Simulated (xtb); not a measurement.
xtb input (GFN-FF):

```bash
xtb mol.xyz --gfnff --opt tight --chrg 0 --uhf 0
```
mol.xyz:
```
4

O     -0.00091616    -0.01015443     0.67280603
C      0.00071614     0.00793741    -0.52591197
H     -0.00265489     0.95544190    -1.09932737
H      0.00568738    -0.92183092    -1.12764904
```

Output:

```
-----------------------------------------------------------
     |                   =====================                   |
     |                           x T B                           |
     |                   =====================                   |
     |                         S. Grimme                         |
     |          Mulliken Center for Theoretical Chemistry        |
     |                    University of Bonn                     |
      -----------------------------------------------------------

   xtb is free software: you can redistribute it and/or modify it under
   the terms of the GNU Lesser General Public License as published by
   the Free Software Foundation, either version 3 of the License, or
   (at your option) any later version.

   xtb is distributed in the hope that it will be useful,
   but WITHOUT ANY WARRANTY; without even the implied warranty of
   MERCHANTABILITY or FITNESS FOR A PARTICULAR PURPOSE.  See the
   GNU Lesser General Public License for more details.

   Cite this work as:
   * C. Bannwarth, E. Caldeweyher, S. Ehlert, A. Hansen, P. Pracht,
     J. Seibert, S. Spicher, S. Grimme, WIREs Comput. Mol. Sci., 2020, 11,
     e01493. DOI: 10.1002/wcms.1493

   for GFN2-xTB:
   * C. Bannwarth, S. Ehlert and S. Grimme., J. Chem. Theory Comput., 2019,
     15, 1652-1671. DOI: 10.1021/acs.jctc.8b01176
   for GFN1-xTB:
   * S. Grimme, C. Bannwarth, P. Shushkov, J. Chem. Theory Comput., 2017,
     13, 1989-2009. DOI: 10.1021/acs.jctc.7b00118
   for GFN0-xTB:
   * P. Pracht, E. Caldeweyher, S. Ehlert, S. Grimme, ChemRxiv, 2019, preprint.
     DOI: 10.26434/chemrxiv.8326202.v1
   for GFN-FF:
   * S. Spicher and S. Grimme, Angew. Chem. Int. Ed., 2020, 59, 15665-15673.
     DOI: 10.1002/anie.202004239

   for ALPB and GBSA implicit solvation:
   * S. Ehlert, M. Stahn, S. Spicher, S. Grimme, J. Chem. Theory Comput.,
     2021, 17, 4250-4261. DOI: 10.1021/acs.jctc.1c00471

   for ddCOSMO and CPCM-X implicit solvation:
   * M. Stahn, S. Ehlert, S. Grimme, J. Phys. Chem. A,
     2023, XX, XXXX-XXXX. DOI: 10.1021/acs.jpca.3c04382

   for DFT-D4:
   * E. Caldeweyher, C. Bannwarth and S. Grimme, J. Chem. Phys., 2017,
     147, 034112. DOI: 10.1063/1.4993215
   * E. Caldeweyher, S. Ehlert, A. Hansen, H. Neugebauer, S. Spicher,
     C. Bannwarth and S. Grimme, J. Chem. Phys., 2019, 150, 154122.
     DOI: 10.1063/1.5090222
   * E. Caldeweyher, J.-M. Mewes, S. Ehlert and S. Grimme, Phys. Chem. Chem. Phys.
     2020, 22, 8499-8512. DOI: 10.1039/D0CP00502A

   for sTDA-xTB:
   * S. Grimme and C. Bannwarth, J. Chem. Phys., 2016, 145, 054103.
     DOI: 10.1063/1.4959605

   in the mass-spec context:
   * V. Asgeirsson, C. Bauer and S. Grimme, Chem. Sci., 2017, 8, 4879.
[...]
   maximum displ.:     0.0002106 α      in ANC's #4, #2, #6, ...

   *** GEOMETRY OPTIMIZATION CONVERGED AFTER 7 ITERATIONS ***

------------------------------------------------------------------------
 total energy gain   :        -0.0016278 Eh       -1.0215 kcal/mol
 total RMSD          :         0.0581957 a0        0.0308 Å
 total power (kW/mol):        -0.6105493 (step)-2622.9434 (real)
------------------------------------------------------------------------

 ANCopt (total)                0 d,  0 h,  0 min,  0.002 sec
 optimizer setup                ...        0 min,  0.000 sec (  9.230%)
 model hessian                  ...        0 min,  0.000 sec (  7.391%)
 ANC generation                 ...        0 min,  0.000 sec ( 11.085%)
 coordinate transformation      ...        0 min,  0.000 sec (  1.812%)
 single point calculation       ...        0 min,  0.000 sec ( 17.594%)
 optimization log               ...        0 min,  0.000 sec ( 13.670%)
 hessian update                 ...        0 min,  0.000 sec (  0.924%)
 rational function              ...        0 min,  0.000 sec ( 23.153%)

================
 final structure:
================
4
 xtb: 6.7.1 (edcfbbe)
O           -0.00086652027351       -0.00960424133509        0.63635197374642
C            0.00074955983275        0.00830782294255       -0.55045477290257
H           -0.00269310396055        0.95423543596194       -1.06884019818022
H            0.00564253440131       -0.92154505756939       -1.09713935266363

 Bond Distances (Angstroems)
 ---------------------------
O1-C2=1.1869         C2-O1=1.1869         C2-H3=1.0787         C2-H4=1.0787         H3-C2=1.0787         H4-C2=1.0787
 C  H  Rav=1.0787 sigma=0.0000  Rmin=1.0787  Rmax=1.0787     2
 O  C  Rav=1.1869 sigma=0.0000  Rmin=1.1869  Rmax=1.1869     1

 selected bond angles (degree)
 --------------------
H3-C2-O1=119.59                H4-C2-O1=119.59                H4-C2-H3=120.82

 selected dihedral angles (degree)
 ---------------------------------

           -------------------------------------------------
          |                Final Singlepoint                |
           -------------------------------------------------
         :::::::::::::::::::::::::::::::::::::::::::::::::::::
         ::                     SUMMARY                     ::
         :::::::::::::::::::::::::::::::::::::::::::::::::::::
         :: total energy              -0.609754440297 Eh    ::
         :: gradient norm              0.000043016440 Eh/a0 ::
         ::.................................................::
         :: bond energy               -0.588706123665 Eh    ::
         :: angle energy               0.000011123747 Eh    ::
         :: torsion energy             0.000000000000 Eh    ::
         :: repulsion energy           0.038543935976 Eh    ::
         :: electrostat energy        -0.059066665763 Eh    ::
         :: dispersion energy         -0.000536710591 Eh    ::
         :: HB energy                  0.000000000000 Eh    ::
         :: XB energy                  0.000000000000 Eh    ::
         :: bonded atm energy          0.000000000000 Eh    ::
         :: external energy            0.000000000000 Eh    ::
         :: add. restraining           0.000000000000 Eh    ::
         :: total charge               0.000000000000 e     ::
         :::::::::::::::::::::::::::::::::::::::::::::::::::::

           -------------------------------------------------
          |                Property Printout                |
           -------------------------------------------------

molecular dipole:
                 x           y           z       tot (Debye)
 q only:        0.002       0.017      -1.115       2.834
           -------------------------------------------------
          |                Geometry Summary                 |
           -------------------------------------------------

      molecular mass/u    :       30.0260223
   center of mass at/Å    :       -0.0000629      -0.0006970       0.0461835
  moments of inertia/u·Å² :        0.1773685E+01   0.1242129E+02   0.1419498E+02
rotational constants/cm⁻¹ :        0.9504298E+01   0.1357156E+01   0.1187577E+01

 * 3 selected distances

     #   Z          #   Z                                           value/Å
     1   8 O        2   6 C                                       1.1869431 (max)
     2   6 C        3   1 H                                       1.0786633 (min)
     2   6 C        4   1 H                                       1.0786633

 * 2 distinct bonds (by element types)

   Z      Z             #   av. dist./Å        max./Å        min./Å
   1 H    6 C           2     1.0786633     1.0786633     1.0786633
   6 C    8 O           1     1.1869431     1.1869431     1.1869431

optimized geometry written to: xtbopt.xyz

           -------------------------------------------------
          | TOTAL ENERGY               -0.609754440297 Eh   |
          | GRADIENT NORM               0.000043016440 Eh/α |
           -------------------------------------------------
########################################################################
[WARNING] Runtime exception occurred
-1- gfnff_setup: Could not read topology file.
########################################################################

------------------------------------------------------------------------
------------------------------------------------------------------------
 total:
Note: The following floating-point exceptions are signalling: IEEE_UNDERFLOW_FLAG IEEE_DENORMAL
normal termination of xtb
 SCF:
 ANC optimizer:
```
